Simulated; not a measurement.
**C4H2: harmonic frequencies at the relaxed geometry, by script**

At which frequencies does C4H2 vibrate? Wanted for C4H2: harmonic frequencies at the relaxed geometry.

Computed with an electronic-structure code through its Python package. Level of theory: B3LYP/6-31G*.

### 1 Starting point

Bond lengths: C1–C2 1.200 Å, C2–C3 1.540 Å, C3–C4 1.200 Å, C1–H5 1.065 Å, C4–H6 1.065 Å. Angles: C1–C2–C3 180.0°, C2–C1–H5 180.0°, C2–C3–C4 180.0°, C3–C4–H6 180.0°.

The script holds or builds the structure itself.

### 2 The script

Input file c4h2.py:

```python
'''Harmonic frequencies of C4H2 at its relaxed geometry.'''

import itertools
import logging
import sys

import dft
from ase.data import atomic_numbers, covalent_radii
import numpy as np

logging.basicConfig(stream=sys.stdout, format='%(name)s: %(message)s')
logger = logging.getLogger('c4h2')
logger.setLevel(logging.INFO)

geometry_ang = [
    ('C', (1.9423, 0.3247, -0.0563)),
    ('C', (0.7592, 0.1269, -0.022)),
    ('C', (-0.7592, -0.1269, 0.022)),
    ('C', (-1.9423, -0.3247, 0.0563)),
    ('H', (2.9921, 0.5002, -0.0868)),
    ('H', (-2.9921, -0.5002, 0.0868)),
]
system = dft.Crystal.molecule()
for symbol, xyz in geometry_ang:
    system = system.atom(symbol, xyz)

setup = (
    system.calculation()
    .basis(gaussian='6-31G*')
    .functional('b3lyp')
)
symbols = [site.symbol for site in system.cartesian_sites]
start = np.array([site.position_ang for site in system.cartesian_sites], dtype=float)
def progress(event):
    if event['event'] == 'relax_step':
        row = event['data']
        logger.info(f'step {row["step"]:3d}  E = {row["lagrangian_ev"]:.6f} eV  largest force component {row["allowed_force_max_ev_ang"]:.4f} eV/A')


r = setup.relax(force_tolerance=0.003).session().plan().execute(on_event=progress).report
end = np.array(r['positions_ang'])

# pairs closer than 1.2 times the sum of covalent radii, before or after
radius = [covalent_radii[atomic_numbers[s]] for s in symbols]
span = lambda where, i, j: np.linalg.norm(where[i] - where[j])
bonded = [(i, j) for i, j in itertools.combinations(range(len(symbols)), 2) if min(span(start, i, j), span(end, i, j)) < 1.2 * (radius[i] + radius[j])]
logger.info('pair        before    after (A)')
for i, j in bonded:
    print(f'{symbols[i]}{i}-{symbols[j]}{j}'.ljust(10), f'{span(start, i, j):8.4f} {span(end, i, j):8.4f}')

# same settings at the minimum
minimum = dft.Crystal.molecule()
for symbol, place in zip(symbols, end):
    minimum = minimum.atom(symbol, place.tolist())
vibrating = (
    minimum.calculation()
    .basis(gaussian='6-31G*')
    .functional('b3lyp')
    .phonons(temperatures=(298.15, 498.15, 100))
)
vib = vibrating.run(threads=1, pin='off').report['vibrations']
sums = vib['harmonic_sums']
modes = [m['omega_inv_cm'] for m in sums['modes_at_gamma'] if m['rigid_motion'] == 'no']
print('frequencies (1/cm):', ' '.join(f'{w:.0f}' for w in modes))
print('imaginary modes:', sum(w < 0 for w in modes), ' zero-point energy:', round(sums['zero_point_energy_ev'], 4), 'eV')
logger.info('T (K)   F_vib (eV)   S_vib (meV/K)   C_vib (meV/K)')
for row in zip(sums['temperatures_k'], sums['vibrational_free_energy_ev'], vib['entropy_ev_per_k'], vib['heat_capacity_ev_per_k']):
    logger.info(f'{row[0]:6.1f} {row[1]:11.4f} {1000 * row[2]:13.4f} {1000 * row[3]:15.4f}')
```

### 3 Running it

Started as:

```bash
$ python c4h2.py
```

Q: Predict the main results. Wanted: moves of the relaxation of run 1; energy gained in run 1; last largest force component of run 1; highest frequency; imaginary modes; zero-point energy.

As calculated:

```
                             quantity        value
                        runs compared            2
     moves of the relaxation of run 1            6
               energy gained in run 1     0.527 eV
last largest force component of run 1  0.0000 eV/Å
                    highest frequency    3496 cm⁻¹
                      imaginary modes            0
                    zero-point energy     1.037 eV
```

What this shows: The relaxed geometry gives a rotational constant B of 0.14624 cm⁻¹ for the commonest isotopes; measured is 0.14641 cm⁻¹ (quoted in “The abundances of polyacetylenes towards CRL618”, 2010, arxiv:1012.0010), a miss of -0.1 %. Ground-state constants hold zero-point motion. Run 1: After 6 moves the largest shift is 0.086 Å. All frequencies are real, so the geometry is a minimum. The values are harmonic; measured fundamentals also hold anharmonic shifts, mostly downward for stretches. Notes:
- The frequencies are harmonic and unscaled, in a modest basis.
- b3lyp holds the VWN-RPA fit, as in Gaussian; the form of ORCA and Turbomole is b3lyp5.

**Sources of the measured values.**

From “The abundances of polyacetylenes towards CRL618”, 2010, arxiv:1012.0010, for the gas of C4H2: rotational constant 0.14641 cm⁻¹.

Cost: 3 timed runs behind this (inputs of 6 atoms) needed 15 to 44 s of wall time each, on one thread of Arm Neoverse V2. The hosts were shared with other jobs. The program was a development build.
